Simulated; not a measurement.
With DFT-PBEsol with PAW potentials, Cr in the bcc (W type) structure (Im-3m) relaxes to a = 2.814 Å.

Electronic character: metallic (no gap). The magnetic state found is non-magnetic (starting moments vanished).

Measured, for comparison: a (Å) 2.877 [static lattice; 0 K; as given in H. Levämäki, M. P. J. Punkkinen, K. Kokko et al., Physical Review B (2014), arXiv:1402.3671] against 2.814. The calculation is for a static lattice.

The PBEsol relaxation kept the symmetry of its start. The workflow began spin-polarised and lost its moments. Textbook magnetic order: a spin-density-wave antiferromagnet.

Potentials: the later of the program's two PAW sets.
